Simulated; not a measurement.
# BO (doublet): PBE, r2SCAN, PBE0, B3LYP, wB97M-V, B2PLYP, RPA-PBE over vertical spin and charge gaps, cc-pVTZ

How well do these functionals follow the top wave-function level for BO (doublet) over vertical spin and charge gaps?

Method: cc-pVTZ, all electrons in the functionals, frozen cores in the correlation of double hybrids and RPA; program: unnamed code, Gaussian basis.

Plan: PBE, r2SCAN, PBE0, B3LYP, wB97M-V, B2PLYP, RPA-PBE, at charge 0, doublet; charge 0, quartet; charge 1, singlet; charge 1, triplet.

16 further runs of the same task are left out: 2 for a known fault of the program, 3 that didn't finish, 11 set aside as unsound or not needed. Runs told in other sessions of the task aren't counted.

## 1. What is computed

The geometry is a PBE0/def2-TZVP stationary point (not a proven minimum).

2 atoms, charge 0, spin multiplicity 2.

Atoms are counted from 1 here; the program's logs count them from 0.

Bond lengths: B1–O2 1.201 Å.

No dispersion term is added; wB97M-V holds VV10 nonlocal correlation. B3LYP takes the VWN-RPA correlation.

The geometry shown and the zero of energy belong to the point charge 0, doublet. The yardstick, UCCSDT(Q), and other wave-function levels (R restricted, U unrestricted, valence and pair active spaces) come from earlier runs.

## 2. PBE, charge 0, doublet

in.yaml reads:

```yaml
crystal:
  periodic: [false, false, false]
  atoms:
    - {symbol: B, position_ang: [0.000000, 0.000000, 0.000000]}
    - {symbol: O, position_ang: [0.000000, 0.000000, 1.200581]}
basis:
  gaussian: {orbitals: cc-pVTZ}
magnetization: {spin_polarized: true, initial_magnetization: 1}
hamiltonian: {xc: {name: PBE}}
output: {orbitals: {seedname: orbitals}}
```

Run with:

```bash
$ dft run in.yaml --threads 1 --pin off --events-out ev --progress --plain --max-ram 2393MiB
```

The program printed:

```text
Functional definition: PBE
  name "PBE"
  cite "Perdew, Burke & Ernzerhof, Phys. Rev. Lett. 77, 3865 (1996) doi:10.1103/PhysRevLett.77.3865"
  parent pbe
  parameter kappa = 0.804
  parameter beta = 0.06672455060314922
  exchange = pbe_x(kappa = kappa, mu = beta*pi^2/3)
  correlation = pbe_c(beta = beta)
379 factors; their error is unknown
mean field evaluation 1: about -2712.6772 eV, gradient 4.6e1 eV
mean field evaluation 2: about -2616.5041 eV, gradient 1.3e2 eV
mean field evaluation 4: about -2719.5656 eV, gradient 4.7e0 eV
mean field evaluation 8: about -2719.6455 eV, gradient 2.0e-2 eV
mean field -2719.64547767 eV, -99.9451278624 hartree, gradient 2.9e-5 eV, S^2 0.759384; 0 other end points of the search recorded, 0 dependent functions left out
reference -2719.64550309 eV, -99.9451287966 hartree; 7, 6 occupied and 53, 54 virtual orbitals, 379 factors
Total energy: -2719.64550309 eV, -99.9451287966 hartree
```

It took 0.54 s on 1 thread of Arm Neoverse V2, shared host.

From the report: ⟨S²⟩ of the determinant 0.759 (pure doublet: 0.75).

## 3. PBE, charge 0, quartet

in.yaml: that of step 2 with these lines changed.

```diff
@@ -7,3 +7,3 @@
   gaussian: {orbitals: cc-pVTZ}
-magnetization: {spin_polarized: true, initial_magnetization: 1}
+magnetization: {spin_polarized: true, initial_magnetization: 3}
 hamiltonian: {xc: {name: PBE}}
```

Launched as before.

The program printed (excerpt; [...] marks lines left out):

```text
Functional definition: PBE
  name "PBE"
  cite "Perdew, Burke & Ernzerhof, Phys. Rev. Lett. 77, 3865 (1996) doi:10.1103/PhysRevLett.77.3865"
  parent pbe
[...]
379 factors; their error is unknown
[...]
mean field -2712.60184616 eV, -99.6862791788 hartree, gradient 6.1e-5 eV, S^2 3.753140; 6 other end points of the search recorded, 0 dependent functions left out
reference -2712.60187609 eV, -99.6862802786 hartree; 8, 5 occupied and 52, 55 virtual orbitals, 379 factors
Total energy: -2712.60187609 eV, -99.6862802786 hartree
```

Run time: 2.3 s. Hardware: 1 thread of Arm Neoverse V2, shared host.

From the report: ⟨S²⟩ of the determinant 3.753 (pure quartet: 3.75).

From charge 0, doublet: +162.4 kcal/mol.

## 4. PBE, charge 1, singlet

in.yaml: that of step 3 with these lines changed.

```diff
@@ -7,3 +7,4 @@
   gaussian: {orbitals: cc-pVTZ}
-magnetization: {spin_polarized: true, initial_magnetization: 3}
+total_charge: 1
+magnetization: {spin_polarized: true, initial_magnetization: 0}
 hamiltonian: {xc: {name: PBE}}
```

The command is unchanged.

The program printed (excerpt; [...] marks lines left out):

```text
Functional definition: PBE
  name "PBE"
  cite "Perdew, Burke & Ernzerhof, Phys. Rev. Lett. 77, 3865 (1996) doi:10.1103/PhysRevLett.77.3865"
  parent pbe
[...]
379 factors; their error is unknown
[...]
mean field -2706.70222012 eV, -99.4694719207 hartree, gradient 2.1e-6 eV, S^2 0.000000; 11 other end points of the search recorded, 0 dependent functions left out
reference -2706.70224783 eV, -99.4694729391 hartree; 6, 6 occupied and 54, 54 virtual orbitals, 379 factors
Total energy: -2706.70224783 eV, -99.4694729391 hartree
```

Wall time 3.5 s (1 thread of Arm Neoverse V2, shared host).

From the report: ⟨S²⟩ of the determinant 0.000 (pure singlet: 0.00).

From charge 0, doublet: +298.5 kcal/mol.

## 5. PBE, charge 1, triplet

in.yaml: that of step 4 with these lines changed.

```diff
@@ -8,3 +8,3 @@
 total_charge: 1
-magnetization: {spin_polarized: true, initial_magnetization: 0}
+magnetization: {spin_polarized: true, initial_magnetization: 2}
 hamiltonian: {xc: {name: PBE}}
```

The command is unchanged.

The program printed (excerpt; [...] marks lines left out):

```text
Functional definition: PBE
  name "PBE"
  cite "Perdew, Burke & Ernzerhof, Phys. Rev. Lett. 77, 3865 (1996) doi:10.1103/PhysRevLett.77.3865"
  parent pbe
[...]
379 factors; their error is unknown
[...]
mean field -2705.60397954 eV, -99.4291123239 hartree, gradient 4.0e-6 eV, S^2 2.002202; 2 other end points of the search recorded, 0 dependent functions left out
reference -2705.60400659 eV, -99.4291133179 hartree; 7, 5 occupied and 53, 55 virtual orbitals, 379 factors
Total energy: -2705.60400659 eV, -99.4291133179 hartree
```

Wall time 0.78 s (1 thread of Arm Neoverse V2, shared host).

From the report: ⟨S²⟩ of the determinant 2.002 (pure triplet: 2.00).

From charge 0, doublet: +323.8 kcal/mol.

## 6. r2SCAN, charge 0, doublet

in.yaml reads:

```yaml
crystal:
  periodic: [false, false, false]
  atoms:
    - {symbol: B, position_ang: [0.000000, 0.000000, 0.000000]}
    - {symbol: O, position_ang: [0.000000, 0.000000, 1.200581]}
basis:
  gaussian: {orbitals: cc-pVTZ}
magnetization: {spin_polarized: true, initial_magnetization: 1}
hamiltonian: {xc: {name: r2SCAN}}
output: {forces: true}
```

The command is unchanged.

The program printed (excerpt; [...] marks lines left out):

```text
Functional definition: r2SCAN
  name "r2SCAN"
  cite "Furness, Kaplan, Ning, Perdew & Sun, J. Phys. Chem. Lett. 11, 8208 (2020) doi:10.1021/acs.jpclett.0c02405"
  cite "Furness, Kaplan, Ning, Perdew & Sun, J. Phys. Chem. Lett. 11, 9248 (2020) doi:10.1021/acs.jpclett.0c03077"
  parent r2scan
[...]
379 factors; their error is unknown
[...]
mean field -2721.46529322 eV, -100.0120048502 hartree, gradient 2.1e-5 eV, S^2 0.766266; 0 other end points of the search recorded, 0 dependent functions left out
[...]
reference -2721.46530315 eV, -100.0120052152 hartree; 7, 6 occupied and 53, 54 virtual orbitals, 379 factors
Total energy: -2721.46530315 eV, -100.0120052152 hartree
Atom 0 at     0.000000     0.000000     0.000000 Å, force     0.000000     0.000000    -0.580488 eV/Å
Atom 1 at     0.000000     0.000000     1.200581 Å, force    -0.000000    -0.000000     0.580488 eV/Å
Dipole moment:    -0.000000    -0.000000    -0.468120 e Å
```

Run time: 1.3 s. Hardware: 1 thread of Arm Neoverse V2, shared host.

From the report: ⟨S²⟩ of the determinant 0.766 (pure doublet: 0.75).

## 7. r2SCAN, charge 0, quartet

in.yaml: that of step 6 with these lines changed.

```diff
@@ -7,3 +7,3 @@
   gaussian: {orbitals: cc-pVTZ}
-magnetization: {spin_polarized: true, initial_magnetization: 1}
+magnetization: {spin_polarized: true, initial_magnetization: 3}
 hamiltonian: {xc: {name: r2SCAN}}
```

Launched as before.

The program printed (excerpt; [...] marks lines left out):

```text
Functional definition: r2SCAN
  name "r2SCAN"
  cite "Furness, Kaplan, Ning, Perdew & Sun, J. Phys. Chem. Lett. 11, 8208 (2020) doi:10.1021/acs.jpclett.0c02405"
  cite "Furness, Kaplan, Ning, Perdew & Sun, J. Phys. Chem. Lett. 11, 9248 (2020) doi:10.1021/acs.jpclett.0c03077"
  parent r2scan
[...]
379 factors; their error is unknown
[...]
mean field -2714.74702773 eV, -99.7651131474 hartree, gradient 5.2e-5 eV, S^2 3.754934; 4 other end points of the search recorded, 0 dependent functions left out
[...]
reference -2714.74703844 eV, -99.7651135409 hartree; 8, 5 occupied and 52, 55 virtual orbitals, 379 factors
Total energy: -2714.74703844 eV, -99.7651135409 hartree
Atom 0 at     0.000000     0.000000     0.000000 Å, force     0.000000     0.000000   -13.967031 eV/Å
Atom 1 at     0.000000     0.000000     1.200581 Å, force    -0.000000    -0.000000    13.967031 eV/Å
Dipole moment:     0.000000    -0.000000     0.042633 e Å
```

It took 2.9 s on 1 thread of Arm Neoverse V2, shared host.

From the report: ⟨S²⟩ of the determinant 3.755 (pure quartet: 3.75).

From charge 0, doublet: +154.9 kcal/mol.

## 8. r2SCAN, charge 1, singlet

in.yaml: that of step 7 with these lines changed.

```diff
@@ -7,4 +7,4 @@
   gaussian: {orbitals: cc-pVTZ}
-magnetization: {spin_polarized: true, initial_magnetization: 3}
+total_charge: 1
+magnetization: {spin_polarized: true, initial_magnetization: 0}
 hamiltonian: {xc: {name: r2SCAN}}
-output: {forces: true}
```

The command is unchanged.

The program printed (excerpt; [...] marks lines left out):

```text
Functional definition: r2SCAN
  name "r2SCAN"
  cite "Furness, Kaplan, Ning, Perdew & Sun, J. Phys. Chem. Lett. 11, 8208 (2020) doi:10.1021/acs.jpclett.0c02405"
  cite "Furness, Kaplan, Ning, Perdew & Sun, J. Phys. Chem. Lett. 11, 9248 (2020) doi:10.1021/acs.jpclett.0c03077"
  parent r2scan
[...]
379 factors; their error is unknown
[...]
mean field -2708.21184198 eV, -99.5249495009 hartree, gradient 5.8e-6 eV, S^2 0.132004; 5 other end points of the search recorded, 0 dependent functions left out
reference -2708.21185137 eV, -99.5249498459 hartree; 6, 6 occupied and 54, 54 virtual orbitals, 379 factors
Total energy: -2708.21185137 eV, -99.5249498459 hartree
```

It took 3.9 s on 1 thread of Arm Neoverse V2, shared host.

From the report: ⟨S²⟩ of the determinant 0.132 (pure singlet: 0.00).

From charge 0, doublet: +305.6 kcal/mol.

## 9. r2SCAN, charge 1, triplet

in.yaml: that of step 8 with these lines changed.

```diff
@@ -8,3 +8,3 @@
 total_charge: 1
-magnetization: {spin_polarized: true, initial_magnetization: 0}
+magnetization: {spin_polarized: true, initial_magnetization: 2}
 hamiltonian: {xc: {name: r2SCAN}}
```

Launched as before.

The program printed (excerpt; [...] marks lines left out):

```text
Functional definition: r2SCAN
  name "r2SCAN"
  cite "Furness, Kaplan, Ning, Perdew & Sun, J. Phys. Chem. Lett. 11, 8208 (2020) doi:10.1021/acs.jpclett.0c02405"
  cite "Furness, Kaplan, Ning, Perdew & Sun, J. Phys. Chem. Lett. 11, 9248 (2020) doi:10.1021/acs.jpclett.0c03077"
  parent r2scan
[...]
379 factors; their error is unknown
[...]
mean field -2707.65994432 eV, -99.5046676358 hartree, gradient 3.6e-5 eV, S^2 2.003937; 0 other end points of the search recorded, 0 dependent functions left out
reference -2707.65995323 eV, -99.5046679634 hartree; 7, 5 occupied and 53, 55 virtual orbitals, 379 factors
Total energy: -2707.65995323 eV, -99.5046679634 hartree
```

It took 1.2 s on 1 thread of Arm Neoverse V2, shared host.

From the report: ⟨S²⟩ of the determinant 2.004 (pure triplet: 2.00).

From charge 0, doublet: +318.4 kcal/mol.

## 10. PBE0, charge 0, doublet

in.yaml reads:

```yaml
crystal:
  periodic: [false, false, false]
  atoms:
    - {symbol: B, position_ang: [0.000000, 0.000000, 0.000000]}
    - {symbol: O, position_ang: [0.000000, 0.000000, 1.200581]}
basis:
  gaussian: {orbitals: cc-pVTZ}
magnetization: {spin_polarized: true, initial_magnetization: 1}
hamiltonian: {xc: {name: PBE0}}
output: {forces: true, orbitals: {seedname: orbitals}}
```

The command is unchanged.

The program printed (excerpt; [...] marks lines left out):

```text
Functional definition: PBE0
  name "PBE0"
  cite "Adamo & Barone, J. Chem. Phys. 110, 6158 (1999) doi:10.1063/1.478522"
  cite "Perdew, Burke & Ernzerhof, Phys. Rev. Lett. 77, 3865 (1996) doi:10.1103/PhysRevLett.77.3865"
  parent pbe
[...]
379 factors; their error is unknown
[...]
mean field -2719.59651786 eV, -99.9433286228 hartree, gradient 8.1e-6 eV, S^2 0.762113; 0 other end points of the search recorded, 0 dependent functions left out
[...]
reference -2719.59653726 eV, -99.9433293357 hartree; 7, 6 occupied and 53, 54 virtual orbitals, 379 factors
Total energy: -2719.59653726 eV, -99.9433293357 hartree
Atom 0 at     0.000000     0.000000     0.000000 Å, force     0.000000     0.000000    -0.084737 eV/Å
Atom 1 at     0.000000     0.000000     1.200581 Å, force    -0.000000    -0.000000     0.084737 eV/Å
Dipole moment:    -0.000000    -0.000000    -0.479388 e Å
```

It took 0.66 s on 1 thread of Arm Neoverse V2, shared host.

From the report: ⟨S²⟩ of the determinant 0.762 (pure doublet: 0.75).

## 11. PBE0, charge 0, quartet

in.yaml: that of step 10 with these lines changed.

```diff
@@ -7,3 +7,3 @@
   gaussian: {orbitals: cc-pVTZ}
-magnetization: {spin_polarized: true, initial_magnetization: 1}
+magnetization: {spin_polarized: true, initial_magnetization: 3}
 hamiltonian: {xc: {name: PBE0}}
```

Same command.

The program printed (excerpt; [...] marks lines left out):

```text
Functional definition: PBE0
  name "PBE0"
  cite "Adamo & Barone, J. Chem. Phys. 110, 6158 (1999) doi:10.1063/1.478522"
  cite "Perdew, Burke & Ernzerhof, Phys. Rev. Lett. 77, 3865 (1996) doi:10.1103/PhysRevLett.77.3865"
  parent pbe
[...]
379 factors; their error is unknown
[...]
mean field -2712.91634201 eV, -99.6978366881 hartree, gradient 2.4e-5 eV, S^2 3.753359; 3 other end points of the search recorded, 0 dependent functions left out
[...]
reference -2712.91636438 eV, -99.6978375100 hartree; 8, 5 occupied and 52, 55 virtual orbitals, 379 factors
Total energy: -2712.91636438 eV, -99.6978375100 hartree
Atom 0 at     0.000000     0.000000     0.000000 Å, force     0.000000    -0.000000   -13.625141 eV/Å
Atom 1 at     0.000000     0.000000     1.200581 Å, force    -0.000000     0.000000    13.625141 eV/Å
Dipole moment:     0.000000    -0.000000     0.040977 e Å
```

It took 1.5 s on 1 thread of Arm Neoverse V2, shared host.

From the report: ⟨S²⟩ of the determinant 3.753 (pure quartet: 3.75).

From charge 0, doublet: +154.0 kcal/mol.

## 12. PBE0, charge 1, singlet

in.yaml reads:

```yaml
crystal:
  periodic: [false, false, false]
  atoms:
    - {symbol: B, position_ang: [0.000000, 0.000000, 0.000000]}
    - {symbol: O, position_ang: [0.000000, 0.000000, 1.200581]}
basis:
  gaussian: {orbitals: cc-pVTZ}
total_charge: 1
magnetization: {spin_polarized: true, initial_magnetization: 0}
hamiltonian: {xc: {name: PBE0}}
output: {orbitals: {seedname: orbitals}}
```

The command is unchanged.

The program printed (excerpt; [...] marks lines left out):

```text
Functional definition: PBE0
  name "PBE0"
  cite "Adamo & Barone, J. Chem. Phys. 110, 6158 (1999) doi:10.1063/1.478522"
  cite "Perdew, Burke & Ernzerhof, Phys. Rev. Lett. 77, 3865 (1996) doi:10.1103/PhysRevLett.77.3865"
  parent pbe
[...]
379 factors; their error is unknown
[...]
mean field -2706.37275923 eV, -99.4573644562 hartree, gradient 7.9e-6 eV, S^2 0.000000; 2 other end points of the search recorded, 0 dependent functions left out
reference -2706.37277924 eV, -99.4573651916 hartree; 6, 6 occupied and 54, 54 virtual orbitals, 379 factors
Total energy: -2706.37277924 eV, -99.4573651916 hartree
```

It took 1.4 s on 1 thread of Arm Neoverse V2, shared host.

From the report: ⟨S²⟩ of the determinant 0.000 (pure singlet: 0.00).

From charge 0, doublet: +304.9 kcal/mol.

(Part 1 of 3 ends here.)
